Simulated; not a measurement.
**C²⁺ in [He] 2s2: an all-electron calculation**

Wanted: eigenvalues, radial structure and energy terms of the carbon ion C2+.

The numbers are computed with a radial shooting solver on a logarithmic mesh, Libxc functionals (scalar-relativistic Kohn-Sham, PBEsol, spin-unpolarised, spherical densities, point nucleus), except any that are marked as measured or tabulated.

## (1) The system

```
element       : carbon (Z = 6)
charge        : +2
electrons     : 4
configuration : [He] 2s2
```

Outer shells as boxes (Hund's rule):

C²⁺
```
[He] core
2s [↑↓]
```

## (2) Self-consistent calculation

Settings of this run:

```text
Z 6
configuration [He] 2s2
relativity scalar-relativistic
functional pbe_sol,pbe_sol
spin unpolarised
nucleus point
c 137.035999084
```

Command:

```bash
> python run_ks.py task.json out
```

The same process makes all the runs of this session.

Q: Predict the outcome of this run.

The runs gave:

| quantity | value |
| --- | --- |
| total energy | -36.31422 hartree |
| exchange-correlation share of it | 11.54 % |
| −T/E | 0.9980 |
| highest occupied level | 2s, -40.178 eV |
| most extended occupied level | 2s, <r> = 1.36 bohr |
| radius at density 0.001 e/bohr³ | 2.79 bohr |
| maxima of the radial density | 2 |
| ionisation energy, NIST | 47.888 (exp.) eV |

The radial density shows 2 maxima for 2 occupied principal shells. Minus the highest eigenvalue, 40.178 eV, is 84 % of the tabulated ionisation energy (47.888 eV); the potential of a semilocal functional falls off too fast, so its top eigenvalue is too shallow. 

**Sources of the measured values.**

NIST reports: ionisation energy of C²⁺ 47.8878 eV.

The run behind this took 0.03 s on one thread of Arm Neoverse V2. The host was shared with other jobs, which can slow a run.
